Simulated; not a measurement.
## Ta: computed property card

Ta:
```xyz
1
Lattice="-1.6407 1.6407 1.6407 1.6407 -1.6407 1.6407 1.6407 1.6407 -1.6407" Properties=species:S:1:pos:R:3 pbc="T T T"
Ta     0.0000     0.0000     0.0000
```

Space group Im-3m (No. 229), bcc (W type); conventional cell a = b = c = 3.2814 Å, α = β = γ = 90.00°.

Method: the unnamed program at the PBEsol level (PAW). Geometry: relaxed at this level of theory. Other levels are named where they apply.

Cell and energy:

| Property | Value |
|---|---|
| Volume per atom | 17.67 Å³ |
| Density | 17.01 g/cm³ |

Electronic structure:

| Property | Value |
|---|---|
| Electronic character | metallic (no gap) |
| Density of states at the Fermi level | 1.3 states/eV per atom (mean over ±0.08 eV) |
| Gap with spin–orbit coupling | none (metallic) |

Mechanics:

| Item | Value |
|---|---|
| Bulk modulus (Birch–Murnaghan fit) | 210 GPa |
| Pressure derivative B′ | 3.9 |
| Elastic constants (relaxed ions, GPa) | C11 = 286, C12 = 168, C44 = 74.7 |
| Mechanical stability | stable (all eigenvalues of C positive) |
| Hill bulk and shear moduli | 207 and 67.9 GPa |
| Young's modulus | 184 GPa |
| Poisson's ratio | 0.35 |
| Debye temperature from the elastic constants | 257 K |

Measured values beside these (the calculation is for a static lattice, so differences also hold thermal and zero-point effects unless the basis says static lattice):

```tsv
quantity	measured	PBEsol	basis and source
a (Å)	3.299	3.281	static lattice; 0 K; static lattice: zero-point anharmonic expansion removed; as given in Daniel Mejia-Rodriguez, S. B. Trickey, Physical review. B. (2018), arXiv:1807.09216
B₀ (GPa)	198	210	static lattice; 0 K; corrected for temperature and zero-point phonon effects; as given in H. Levämäki, M. P. J. Punkkinen, K. Kokko et al., Physical Review B (2014), arXiv:1402.3671
C11 (GPa)	266	286	0 K or low temperature; 0 K; extrapolated to 0 K; zero-point effects included; as given in Rui Wang, Xiaoxiao Ma, Linfeng Zhang et al., Physical Review Materials (2022), arXiv:2209.12322
C12 (GPa)	158	168	0 K or low temperature; 0 K; extrapolated to 0 K; zero-point effects included; as given in Rui Wang, Xiaoxiao Ma, Linfeng Zhang et al., Physical Review Materials (2022), arXiv:2209.12322
C44 (GPa)	87.4	74.7	0 K or low temperature; 0 K; extrapolated to 0 K; zero-point effects included; as given in Rui Wang, Xiaoxiao Ma, Linfeng Zhang et al., Physical Review Materials (2022), arXiv:2209.12322
```

The PBEsol relaxation kept the symmetry of its start. The run is not spin-polarised. As this level gives no gap, shear constants depend on the k-mesh and smearing (Fermi–Dirac, 0.1 eV here). Spin–orbit coupling is left out wherever it is not named.

Potentials: the earlier of the program's two PAW sets. The files were generated under PBE; for other functionals the program regenerates the frozen cores, and for LDA and PBEsol the local potential too.
